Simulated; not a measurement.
According to DFT-r²SCAN with PAW potentials, MgS in the rock salt structure (Fm-3m) relaxes to a = 5.205 Å. Mg has 6 nearest neighbours from 2.60 Å (octahedral); S has 6 nearest neighbours from 2.60 Å (octahedral). Its formation energy from the elements is -1.67 eV/atom, with no fitted shifts.

It is gapped at this level: 3.47 eV (indirect). The valence maximum lies at Γ and the conduction minimum at X (3 equivalent valleys). The screened hybrid HSE06 puts the gap at 3.80 eV. Electrons at the band edge weigh 0.30, 0.30, 0.52 mₑ (principal values).

The bulk modulus is 79.8 GPa. The relaxed-ion elastic constants in GPa are C11 = 152, C12 = 43.9, C44 = 60.1. The elastic constants imply a Debye temperature near 588 K. Bader charges are Mg +1.71, S -1.71 e.

Measured, for comparison: a (Å) 5.188 [static lattice; 0 K; as given in Tamar Goldzak, Xiao Wang, Hong-Zhou Ye et al., The Journal of Chemical Physics (2022), arXiv:2208.04865] against 5.205; B₀ (GPa) 81.0 [static lattice; 0 K; as given in Tamar Goldzak, Xiao Wang, Hong-Zhou Ye et al., The Journal of Chemical Physics (2022), arXiv:2208.04865] against 79.8; ΔH_f (eV/atom) -1.79 [room temperature; 298 K; as given in Yubo Zhang, Daniil A. Kitchaev, Julia Yang et al., npj Computational Materials (2018), doi:10.1038/s41524-018-0065-z] against -1.67. The calculation is for a static lattice.

The r²SCAN relaxation kept the symmetry of its start. The references are the lowest solids computed at this level, not always the standard phases.

Potentials: the earlier of the program's two PAW sets. The files were generated under PBE; for other functionals the program regenerates the frozen cores, and for LDA and PBEsol the local potential too.
